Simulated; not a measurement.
Question: ZnGeP$_{2}$ (chalcopyrite, space group No. 122) is relaxed with the unnamed program at the HSE06 level (PAW). What lattice parameters of the conventional cell result?

Answer: a = 5.474 Å, c = 10.742 Å.

Question: Give the free coordinates with the occupied sites.

Answer: In one choice of origin and axes:

```
atom  site  symmetry       x       y       z
----  ----  --------  ------  ------  ------
Ge      4b      -4..  0.0000  0.0000  0.5000
Zn      4a      -4..  0.0000  0.0000  0.0000
P       8d       .2.  0.2574  0.2500  0.1250
```

Question: Is it a metal or does it have a gap at this level?

Answer: A gap of 1.93 eV, indirect.

Measured, for comparison: gap (eV) 2.05 [pseudodirect; temperature not stated; sources disagree; as given in Sergey N. Rashkeev, Sukit Limpijumnong, Walter R. L. Lambrecht, Physical review. B, Condensed matter (1999), arXiv:cond-mat/9809378] against 1.93 (1.92 with spin–orbit coupling); a (Å) 5.463 [temperature not stated; as given in Sergey N. Rashkeev, Sukit Limpijumnong, Walter R. L. Lambrecht, Physical review. B, Condensed matter (1999), arXiv:cond-mat/9809378] against 5.474; c (Å) 10.740 [temperature not stated; as given in Sergey N. Rashkeev, Sukit Limpijumnong, Walter R. L. Lambrecht, Physical review. B, Condensed matter (1999), arXiv:cond-mat/9809378] against 10.742. The calculation is for a static lattice.

Space group I-42d (chalcopyrite). The HSE06 relaxation kept the symmetry of its start. The hybrid was solved on a coarse mesh, the path and, where they were found, the r²SCAN edge points; its band edges are the extreme levels among these. Spin–orbit coupling is left out wherever it is not named.

Potentials: the later of the program's two PAW sets.
